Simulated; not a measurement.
# Li₂− (doublet): wave-function methods side by side at distance Li1–Li2 = 5.879 Å, aug-cc-pVTZ

Aim: climb from Hartree-Fock through coupled cluster for Li₂− (doublet) at one geometry and basis, and see what each rung misses.

Method: aug-cc-pVTZ, core rule «outside noble gas», up to 2 orbitals frozen; program: unnamed code, Gaussian basis.

Plan: UHF; CCSD(T) on ROHF; CCSD(T) on UHF; BCCD(T) on ROHF; CCSDT on ROHF; CCSDT on UHF; Full CI.

44 further runs of the same task are left out: 27 for a known fault of the program, 16 that didn't finish, 1 set aside as unsound or not needed.

## 1. The system

The geometry derives from a PBE0/def2-TZVPD stationary point (not a proven minimum). One bond is set to the value named and the two fragments are kept rigid.

2 atoms, charge -1, spin multiplicity 2.

Atoms are counted from 1 here; the program's logs count them from 0.

No contacts short enough for the rule that draws bonds.

Coordinates:

```xyz
2
charge -1, multiplicity 2
Li    0.00000    0.00000    0.00000
Li    0.00000    0.00000    5.87900
```

In the tables R marks a restricted open-shell determinant and U an unrestricted one; energies count from the table's Hartree-Fock row.

## 2. UHF

in.yaml reads:

```yaml
crystal:
  periodic: [false, false, false]
  atoms:
    - {symbol: Li, position_ang: [0.000000, 0.000000, 0.000000]}
    - {symbol: Li, position_ang: [0.000000, 0.000000, 5.879000]}
basis:
  gaussian: {orbitals: aug-cc-pVTZ}
total_charge: -1
magnetization: {spin_polarized: true, initial_magnetization: 1}
hamiltonian: {xc: hf}
output: {orbitals: {seedname: orbitals}}
```

The run is started by

```bash
dft run in.yaml --threads 1 --pin off --events-out ev --progress --plain --max-ram 2393MiB
```

The program printed:

```text
Functional definition: HF
  name "HF"
  cite "Fock, Z. Phys. 61, 126 (1930) doi:10.1007/BF01340294"
  parent pbe
  exchange = exact_x
  correlation = 0
342 factors; their error is unknown
mean field evaluation 1: about -404.4118 eV, gradient 9.9e-1 eV
mean field evaluation 2: about -404.4897 eV, gradient 8.2e-1 eV
mean field evaluation 4: about -404.6760 eV, gradient 4.6e-1 eV
mean field evaluation 8: about -404.7720 eV, gradient 1.5e-1 eV
mean field evaluation 16: about -404.7569 eV, gradient 2.4e-5 eV
mean field evaluation 32: about -404.7761 eV, gradient 7.3e-2 eV
mean field evaluation 64: about -404.7548 eV, gradient 7.9e-2 eV
mean field evaluation 96: about -404.7516 eV, gradient 1.1e-1 eV
mean field evaluation 128: about -404.1060 eV, gradient 8.1e-1 eV
mean field evaluation 160: about -404.1140 eV, gradient 6.4e-1 eV
mean field evaluation 192: about -404.7766 eV, gradient 4.4e-2 eV
mean field -404.75685696 eV, -14.8745401393 hartree, gradient 1.5e-5 eV, S^2 1.336136; 4 other end points of the search recorded, 0 dependent functions left out
reference -404.75685696 eV, -14.8745401393 hartree; 4, 3 occupied and 88, 89 virtual orbitals, 342 factors
Total energy: -404.75685696 eV, -14.8745401393 hartree
```

It took 1.3 s on 1 thread of Arm Neoverse V1, shared host.

From the report: ⟨S²⟩ of the determinant 1.336 (pure doublet: 0.75). The determinant is far from a pure spin state, so its energy mixes those of several spin states (harmless only where they are near-degenerate, as at dissociation).

## 3. CCSD(T) on ROHF

Changes to in.yaml since step 2:

```diff
@@ -8,4 +8,3 @@
 total_charge: -1
-magnetization: {spin_polarized: true, initial_magnetization: 1}
-hamiltonian: {xc: hf}
-output: {orbitals: {seedname: orbitals}}
+magnetization: {spin_polarized: false, initial_magnetization: 1}
+correlation: {method: ccsd_t, electrons: outside_noble_gas}
```

Launched as before.

The program printed:

```text
Functional definition: HF
  name "HF"
  cite "Fock, Z. Phys. 61, 126 (1930) doi:10.1007/BF01340294"
  parent pbe
  exchange = exact_x
  correlation = 0
440 factors; integrals over basis functions are off by at most 1.5e-3 eV
mean field evaluation 1: about -404.2939 eV, gradient 6.6e-1 eV
mean field evaluation 2: about -404.2938 eV, gradient 6.6e-1 eV
mean field evaluation 4: about -404.3157 eV, gradient 2.0e-1 eV
mean field evaluation 8: about -404.3177 eV, gradient 4.1e-5 eV
mean field evaluation 16: about -404.3177 eV, gradient 8.2e-4 eV
mean field evaluation 32: about -404.5101 eV, gradient 5.1e-5 eV
mean field evaluation 64: about -404.3177 eV, gradient 1.2e-6 eV
mean field evaluation 96: about -403.9089 eV, gradient 2.0e-4 eV
mean field evaluation 128: about -402.9584 eV, gradient 1.5e-1 eV
mean field evaluation 160: about -402.9137 eV, gradient 2.8e0 eV
mean field evaluation 192: about -400.0043 eV, gradient 2.5e0 eV
mean field evaluation 224: about -402.9464 eV, gradient 5.1e-1 eV
mean field evaluation 256: about -401.7507 eV, gradient 1.8e0 eV
mean field evaluation 288: about -402.8328 eV, gradient 1.5e-1 eV
mean field -404.51005743 eV, -14.8654704237 hartree, gradient 3.1e-6 eV, S^2 0.750000; 14 other end points of the search recorded, 0 dependent functions left out
mean field evaluation 320: about -404.7133 eV, gradient 3.4e-1 eV
mean field evaluation 352: about -404.7560 eV, gradient 8.6e-2 eV
mean field evaluation 384: about -404.7550 eV, gradient 9.2e-2 eV
mean field evaluation 416: about -404.1360 eV, gradient 2.0e0 eV
mean field evaluation 448: about -404.5701 eV, gradient 9.2e-1 eV
mean field evaluation 480: about -403.8266 eV, gradient 4.9e-1 eV
mean field evaluation 512: about -404.5642 eV, gradient 1.2e0 eV
mean field evaluation 544: about -404.1727 eV, gradient 1.6e0 eV
determinant -404.51005743 eV, -14.8654704237 hartree, with singles and doubles -405.38338463 eV, -14.8975646063 hartree
determinant -404.31772330 eV, -14.8584022750 hartree, with singles and doubles -405.43017257 eV, -14.8992840316 hartree
determinant -403.90894686 eV, -14.8433800176 hartree, with singles and doubles -405.03473988 eV, -14.8847521480 hartree
determinant -402.96188085 eV, -14.8085759840 hartree, with singles and doubles -404.36352808 eV, -14.8600855693 hartree
determinant -402.90877841 eV, -14.8066245053 hartree, with singles and doubles -404.19328056 eV, -14.8538290887 hartree
determinant -402.83701469 eV, -14.8039872371 hartree, with singles and doubles -404.20870821 eV, -14.8543960441 hartree
determinant -401.95648597 eV, -14.7716284034 hartree, with singles and doubles -402.66671708 eV, -14.7977289152 hartree
determinant -401.94236959 eV, -14.7711096361 hartree, with singles and doubles -404.36850063 eV, -14.8602683073 hartree
determinant -404.51005743 eV, -14.8654704237 hartree, with singles and doubles -405.34700910 eV, -14.8962278302 hartree
determinant -404.31772330 eV, -14.8584022750 hartree, with singles and doubles -405.37918885 eV, -14.8974104144 hartree
determinant -404.51005743 eV, -14.8654704237 hartree, with singles and doubles -405.37204098 eV, -14.8971477350 hartree
determinant -404.31772330 eV, -14.8584022750 hartree, with singles and doubles -405.37797321 eV, -14.8973657405 hartree
determinant -403.90894686 eV, -14.8433800176 hartree, with singles and doubles -405.03786969 eV, -14.8848671665 hartree
determinant -404.17242634 eV, -14.8530627102 hartree, with singles and doubles -405.37942996 eV, -14.8974192751 hartree
determinant -404.17242634 eV, -14.8530627102 hartree, with singles and doubles -405.37857648 eV, -14.8973879102 hartree
unrestricted determinant -404.75685450 eV, -14.8745400488 hartree, S^2 1.3361
2 core orbitals not correlated: weight in the atoms' cores, before any rotation towards them, 1.000 or more for the frozen orbitals, at most 0.000 for the correlated occupied ones
reference -404.31772330 eV, -14.8584022750 hartree; 2, 1 occupied and 88, 89 virtual orbitals, 440 factors
second order -0.67229661 eV of doubles, -0.07505594 eV of singles
cycle   1  -1.06025107 eV  change   -1.2e-6 eV  update   5.5e-6
cycle   2  -1.06025258 eV  change   -1.5e-6 eV  update   3.8e-6
cycle   3  -1.06025331 eV  change   -7.2e-7 eV  update   2.2e-6
perturbative correction -0.03602154 eV, -0.0013237673 hartree
Total energy: -405.41399815 eV, -14.8986896326 hartree
```

Wall time 29 s (1 thread of Arm Neoverse V1, shared host); peak memory 0.44 GiB.

From the report: correlation -1.0963 eV; T1 0.079; largest double amplitude 0.11.

## 4. CCSD(T) on UHF

Changes to in.yaml since step 3:

```diff
@@ -8,3 +8,3 @@
 total_charge: -1
-magnetization: {spin_polarized: false, initial_magnetization: 1}
+magnetization: {spin_polarized: true, initial_magnetization: 1}
 correlation: {method: ccsd_t, electrons: outside_noble_gas}
```

Same command.

The program printed:

```text
Functional definition: HF
  name "HF"
  cite "Fock, Z. Phys. 61, 126 (1930) doi:10.1007/BF01340294"
  parent pbe
  exchange = exact_x
  correlation = 0
440 factors; integrals over basis functions are off by at most 1.5e-3 eV
mean field evaluation 1: about -404.3912 eV, gradient 9.9e-1 eV
mean field evaluation 2: about -404.3912 eV, gradient 9.9e-1 eV
mean field evaluation 4: about -404.5883 eV, gradient 5.8e-1 eV
mean field evaluation 8: about -404.7558 eV, gradient 1.1e-1 eV
mean field evaluation 16: about -404.4446 eV, gradient 1.0e0 eV
mean field evaluation 32: about -404.7569 eV, gradient 2.4e-6 eV
mean field evaluation 64: about -404.7569 eV, gradient 2.3e-3 eV
mean field evaluation 96: about -404.2186 eV, gradient 3.4e-6 eV
mean field evaluation 128: about -404.6208 eV, gradient 3.6e-1 eV
mean field evaluation 160: about -403.8571 eV, gradient 2.7e0 eV
mean field evaluation 192: about -404.7143 eV, gradient 5.4e-1 eV
mean field evaluation 224: about -404.0639 eV, gradient 4.9e-6 eV
mean field evaluation 256: about -404.1838 eV, gradient 1.7e-1 eV
mean field evaluation 288: about -403.8810 eV, gradient 1.4e0 eV
mean field evaluation 320: about -403.9873 eV, gradient 7.0e-1 eV
mean field evaluation 352: about -402.7787 eV, gradient 4.9e-1 eV
mean field evaluation 384: about -402.8659 eV, gradient 3.8e-2 eV
mean field evaluation 416: about -402.5270 eV, gradient 7.9e-1 eV
mean field evaluation 448: about -402.5939 eV, gradient 3.7e-2 eV
mean field evaluation 480: about -402.4684 eV, gradient 6.3e-2 eV
mean field evaluation 512: about -402.4637 eV, gradient 5.3e-3 eV
mean field evaluation 544: about -401.4062 eV, gradient 1.4e-2 eV
mean field evaluation 576: about -404.0853 eV, gradient 1.4e-1 eV
mean field evaluation 608: about -403.8312 eV, gradient 1.9e-2 eV
mean field evaluation 640: about -402.8544 eV, gradient 1.5e-1 eV
mean field evaluation 672: about -402.8592 eV, gradient 5.3e-3 eV
mean field evaluation 704: about -402.5847 eV, gradient 7.0e-2 eV
mean field evaluation 736: about -402.7051 eV, gradient 3.4e-3 eV
mean field evaluation 768: about -402.6193 eV, gradient 1.7e-2 eV
mean field evaluation 800: about -402.4447 eV, gradient 8.5e-3 eV
mean field evaluation 832: about -402.4224 eV, gradient 4.6e-1 eV
mean field evaluation 864: about -401.9459 eV, gradient 4.3e-2 eV
mean field evaluation 896: about -401.9110 eV, gradient 3.2e-1 eV
mean field evaluation 928: about -404.2186 eV, gradient 3.4e-6 eV
mean field evaluation 960: about -402.8593 eV, gradient 4.3e-4 eV
mean field -404.75685450 eV, -14.8745400488 hartree, gradient 3.1e-6 eV, S^2 1.336137; 38 other end points of the search recorded, 0 dependent functions left out
determinant -404.75685450 eV, -14.8745400488 hartree, with singles and doubles -405.38190423 eV, -14.8975102027 hartree
determinant -404.64188671 eV, -14.8703150605 hartree, with singles and doubles -405.24245476 eV, -14.8923855294 hartree
determinant -404.21855968 eV, -14.8547580790 hartree, with singles and doubles -404.76897423 eV, -14.8749854405 hartree
determinant -404.06388817 eV, -14.8490740060 hartree, with singles and doubles -404.29170070 eV, -14.8574459619 hartree
determinant -403.90442952 eV, -14.8432140086 hartree, with singles and doubles -404.26729705 eV, -14.8565491445 hartree
determinant -403.83128145 eV, -14.8405258668 hartree, with singles and doubles -404.05253430 eV, -14.8486567589 hartree
determinant -403.58663140 eV, -14.8315351431 hartree, with singles and doubles -403.96651775 eV, -14.8454957091 hartree
determinant -402.86587180 eV, -14.8050477164 hartree, with singles and doubles -404.28276465 eV, -14.8571175681 hartree
determinant -402.85925159 eV, -14.8048044280 hartree, with singles and doubles -404.19767024 eV, -14.8539904062 hartree
determinant -402.70512585 eV, -14.7991404118 hartree, with singles and doubles -403.78899949 eV, -14.8389720333 hartree
determinant -402.65173429 eV, -14.7971783080 hartree, with singles and doubles -404.41845698 eV, -14.8621041695 hartree
determinant -402.64838106 eV, -14.7970550790 hartree, with singles and doubles -404.00635201 eV, -14.8469595912 hartree
determinant -402.61922530 eV, -14.7959836246 hartree, with singles and doubles -404.16293722 eV, -14.8527139913 hartree
determinant -402.59390190 eV, -14.7950530069 hartree, with singles and doubles -404.02348152 eV, -14.8475890891 hartree
determinant -402.46823678 eV, -14.7904348988 hartree, with no singles and doubles
determinant -402.46374031 eV, -14.7902696565 hartree, with no singles and doubles
determinant -402.44468416 eV, -14.7895693560 hartree, with no singles and doubles
determinant -402.42586939 eV, -14.7888779262 hartree, with singles and doubles -403.42767777 eV, -14.8256937051 hartree
determinant -402.35939913 eV, -14.7864351892 hartree, with singles and doubles -403.80561779 eV, -14.8395827446 hartree
determinant -401.94646680 eV, -14.7712602058 hartree, with singles and doubles -404.37070767 eV, -14.8603494144 hartree
determinant -401.40624474 eV, -14.7514074114 hartree, with singles and doubles -401.91511790 eV, -14.7701081548 hartree
determinant -404.75685450 eV, -14.8745400488 hartree, with singles and doubles -405.38630489 eV, -14.8976719241 hartree
determinant -404.64188671 eV, -14.8703150605 hartree, with singles and doubles -405.24404023 eV, -14.8924437942 hartree
determinant -404.21855968 eV, -14.8547580790 hartree, with singles and doubles -404.74166614 eV, -14.8739818870 hartree
determinant -404.06388817 eV, -14.8490740060 hartree, with singles and doubles -404.39938149 eV, -14.8614031579 hartree
determinant -403.90442952 eV, -14.8432140086 hartree, with singles and doubles -404.26553299 eV, -14.8564843163 hartree
determinant -404.75685450 eV, -14.8745400488 hartree, with singles and doubles -405.40660794 eV, -14.8984180473 hartree
determinant -404.64188671 eV, -14.8703150605 hartree, with singles and doubles -405.33298741 eV, -14.8957125426 hartree
determinant -404.51929427 eV, -14.8658098713 hartree, with singles and doubles -405.34804388 eV, -14.8962658579 hartree
determinant -404.51929427 eV, -14.8658098713 hartree, with singles and doubles -405.37780438 eV, -14.8973595361 hartree
2 core orbitals not correlated: weight in the atoms' cores, before any rotation towards them, 1.000 or more for the frozen orbitals, at most 0.000 for the correlated occupied ones
reference -404.75685450 eV, -14.8745400488 hartree; 2, 1 occupied and 88, 89 virtual orbitals, 440 factors
second order -0.27053865 eV of doubles, -0.00000000 eV of singles
cycle   1  -0.64975439 eV  change   -9.5e-7 eV  update   3.8e-6
cycle   2  -0.64975529 eV  change   -9.0e-7 eV  update   2.7e-6
perturbative correction -0.01164903 eV, -0.0004280939 hartree
Total energy: -405.41825882 eV, -14.8988462093 hartree
```

Run time: 42 s. Hardware: 1 thread of Arm Neoverse V1, shared host; peak memory 0.44 GiB.

From the report: ⟨S²⟩ of the determinant 1.336 (pure doublet: 0.75); correlation -0.6614 eV; T1 0.152; largest double amplitude 0.12. The determinant is far from a pure spin state, so its energy mixes those of several spin states (harmless only where they are near-degenerate, as at dissociation).

## 5. BCCD(T) on ROHF

Changes to in.yaml since step 4:

```diff
@@ -8,3 +8,3 @@
 total_charge: -1
-magnetization: {spin_polarized: true, initial_magnetization: 1}
-correlation: {method: ccsd_t, electrons: outside_noble_gas}
+magnetization: {spin_polarized: false, initial_magnetization: 1}
+correlation: {method: bccd_t, electrons: outside_noble_gas}
```

The command is unchanged.

The program printed:

```text
Functional definition: HF
  name "HF"
  cite "Fock, Z. Phys. 61, 126 (1930) doi:10.1007/BF01340294"
  parent pbe
  exchange = exact_x
  correlation = 0
440 factors; integrals over basis functions are off by at most 1.5e-3 eV
mean field evaluation 1: about -404.2939 eV, gradient 6.6e-1 eV
mean field evaluation 2: about -404.2938 eV, gradient 6.6e-1 eV
mean field evaluation 4: about -404.3157 eV, gradient 2.0e-1 eV
mean field evaluation 8: about -404.3177 eV, gradient 4.1e-5 eV
mean field evaluation 16: about -404.3177 eV, gradient 8.2e-4 eV
mean field evaluation 32: about -404.5101 eV, gradient 5.1e-5 eV
mean field evaluation 64: about -404.3177 eV, gradient 1.2e-6 eV
mean field evaluation 96: about -403.9089 eV, gradient 2.0e-4 eV
mean field evaluation 128: about -402.9584 eV, gradient 1.5e-1 eV
mean field evaluation 160: about -402.9137 eV, gradient 2.8e0 eV
mean field evaluation 192: about -400.0043 eV, gradient 2.5e0 eV
mean field evaluation 224: about -402.9464 eV, gradient 5.1e-1 eV
mean field evaluation 256: about -401.7507 eV, gradient 1.8e0 eV
mean field evaluation 288: about -402.8328 eV, gradient 1.5e-1 eV
mean field -404.51005743 eV, -14.8654704237 hartree, gradient 3.1e-6 eV, S^2 0.750000; 14 other end points of the search recorded, 0 dependent functions left out
mean field evaluation 320: about -404.7133 eV, gradient 3.4e-1 eV
mean field evaluation 352: about -404.7560 eV, gradient 8.6e-2 eV
mean field evaluation 384: about -404.7550 eV, gradient 9.2e-2 eV
mean field evaluation 416: about -404.1360 eV, gradient 2.0e0 eV
mean field evaluation 448: about -404.5701 eV, gradient 9.2e-1 eV
mean field evaluation 480: about -403.8266 eV, gradient 4.9e-1 eV
mean field evaluation 512: about -404.5642 eV, gradient 1.2e0 eV
mean field evaluation 544: about -404.1727 eV, gradient 1.6e0 eV
determinant -404.51005743 eV, -14.8654704237 hartree, with singles and doubles -405.38338463 eV, -14.8975646063 hartree
determinant -404.31772330 eV, -14.8584022750 hartree, with singles and doubles -405.43017257 eV, -14.8992840316 hartree
determinant -403.90894686 eV, -14.8433800176 hartree, with singles and doubles -405.03473988 eV, -14.8847521480 hartree
determinant -402.96188085 eV, -14.8085759840 hartree, with singles and doubles -404.36352808 eV, -14.8600855693 hartree
determinant -402.90877841 eV, -14.8066245053 hartree, with singles and doubles -404.19328056 eV, -14.8538290887 hartree
determinant -402.83701469 eV, -14.8039872371 hartree, with singles and doubles -404.20870821 eV, -14.8543960441 hartree
determinant -401.95648597 eV, -14.7716284034 hartree, with singles and doubles -402.66671708 eV, -14.7977289152 hartree
determinant -401.94236959 eV, -14.7711096361 hartree, with singles and doubles -404.36850063 eV, -14.8602683073 hartree
determinant -404.51005743 eV, -14.8654704237 hartree, with singles and doubles -405.34700910 eV, -14.8962278302 hartree
determinant -404.31772330 eV, -14.8584022750 hartree, with singles and doubles -405.37918885 eV, -14.8974104144 hartree
determinant -404.51005743 eV, -14.8654704237 hartree, with singles and doubles -405.37204098 eV, -14.8971477350 hartree
determinant -404.31772330 eV, -14.8584022750 hartree, with singles and doubles -405.37797321 eV, -14.8973657405 hartree
determinant -403.90894686 eV, -14.8433800176 hartree, with singles and doubles -405.03786969 eV, -14.8848671665 hartree
determinant -404.17242634 eV, -14.8530627102 hartree, with singles and doubles -405.37942996 eV, -14.8974192751 hartree
determinant -404.17242634 eV, -14.8530627102 hartree, with singles and doubles -405.37857648 eV, -14.8973879102 hartree
unrestricted determinant -404.75685450 eV, -14.8745400488 hartree, S^2 1.3361
2 core orbitals not correlated: weight in the atoms' cores, before any rotation towards them, 1.000 or more for the frozen orbitals, at most 0.000 for the correlated occupied ones
reference -404.31772330 eV, -14.8584022750 hartree; 2, 1 occupied and 88, 89 virtual orbitals, 440 factors
second order -0.67229661 eV of doubles, -0.07505594 eV of singles
cycle   1  -1.07614663 eV  change   -1.6e-2 eV  update   1.2e-2
cycle   2  -1.07533605 eV  change    8.1e-4 eV  update   6.2e-3
cycle   3  -1.07468865 eV  change    6.5e-4 eV  update   4.4e-3
cycle   4  -1.07433017 eV  change    3.6e-4 eV  update   2.6e-3
cycle   5  -1.07462533 eV  change   -3.0e-4 eV  update   1.5e-3
cycle   6  -1.07444205 eV  change    1.8e-4 eV  update   8.5e-4
cycle   7  -1.07428041 eV  change    1.6e-4 eV  update   4.9e-4
cycle   8  -1.07416574 eV  change    1.1e-4 eV  update   2.6e-4
cycle   9  -1.07411932 eV  change    4.6e-5 eV  update   1.3e-4
cycle  10  -1.07413692 eV  change   -1.8e-5 eV  update   5.3e-5
cycle  11  -1.07414343 eV  change   -6.5e-6 eV  update   2.4e-5
cycle  12  -1.07414931 eV  change   -5.9e-6 eV  update   1.2e-5
cycle  13  -1.07415019 eV  change   -8.8e-7 eV  update   5.1e-6
cycle  14  -1.07414985 eV  change    3.4e-7 eV  update   2.3e-6
perturbative correction -0.02166032 eV, -0.0007960019 hartree
Total energy: -405.41353347 eV, -14.8986725559 hartree
```

It took 29 s on 1 thread of Arm Neoverse V1, shared host; peak memory 0.44 GiB.

From the report: correlation -1.0958 eV; largest double amplitude 0.11.

[end of part 1 of 2]
